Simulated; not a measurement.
**Lattice constant a of some cubic bcc solids**

Method: LDA (plane waves, PAW). References are measured values corrected to a static lattice. The table is a random draw of 8 from 13 solids with such references.

Values in Å.

```tsv
solid	reference	LDA	error (%)
bcc Cs	6.039¶	5.766	-4.52
bcc Ba	4.995¶	?	?
bcc V	3.021	2.926	-3.14
bcc K	5.212¶	5.044	-3.22
bcc Na	4.214	4.053	-3.82
bcc Cr (run non-magnetic)	2.877	2.789	-3.06
bcc Li	3.449¶	3.363	-2.49
bcc Nb	3.294	3.247	-1.43
```

Question: Estimate the withheld LDA value.

Answer: The errors of the other rows run from -4.52 % to -1.43 %, with a median of -3.14 %; carried to the reference 4.995 it gives 4.838 Å. The run gives 4.757 Å (-4.76 %), -1.67 % from the estimate, outside the range of the other rows; the row was drawn at random, and such an estimate is rough. Over these 8 solids the mean error is -3.31 %, the mean absolute error 3.31 % (median 3.18 %), and the worst case bcc Ba at -4.76 %; the value is too low in 8 of 8 cases. Over all 13, from unrounded values, the mean error is -2.83 % and the mean absolute error 2.83 % (median 3.14 %).

All these references are brought to a static lattice.

Spin–orbit coupling is left out, also for the solids with elements from indium on (bcc Cs, bcc Ba); its size isn't shown.

¶ marks references of a special kind: bcc Cs, 6.039 Å (measured, low-temperature or extrapolated to 0 K; zero-point anharmonic expansion removed; as tabulated in Csonka et al. (2009), arXiv:0903.4037); bcc Ba, 4.995 Å (measured, low-temperature or extrapolated to 0 K; zero-point anharmonic expansion removed, our sources range from 4.995 to 5.004; as tabulated in Csonka et al. (2009), arXiv:0903.4037); bcc K, 5.212 Å (measured, low-temperature or extrapolated to 0 K; zero-point anharmonic expansion removed; as tabulated in Csonka et al. (2009), arXiv:0903.4037); bcc Li, 3.449 Å (measured, low-temperature or extrapolated to 0 K; zero-point anharmonic expansion removed, our sources range from 3.443 to 3.453; as tabulated in Csonka et al. (2009), arXiv:0903.4037).

Differences are worked out from the printed values.

Caveats: bcc Cr was run without magnetic moments, while the measured metal has a spin-density wave. The program's density-functional and Hartree–Fock values are scalar-relativistic unless marked +SOC, with PAW data made under PBE.

The runs of the 8 crystals in the table have no spin polarisation.

Not in this set, of the bcc solids with a reference value in our tables and a result at some level: 3 for a high-temperature or high-pressure phase. These can be a level's best or worst cases. Solids without a released value at any level aren't counted. Layered and molecular crystals are counted apart. The metals Ce to Yb are counted apart.

References as tabulated in Csonka et al. (2009), arXiv:0903.4037; Mejia-Rodriguez and Trickey (2018), arXiv:1807.09216; Levämäki et al. (2014), arXiv:1402.3671.
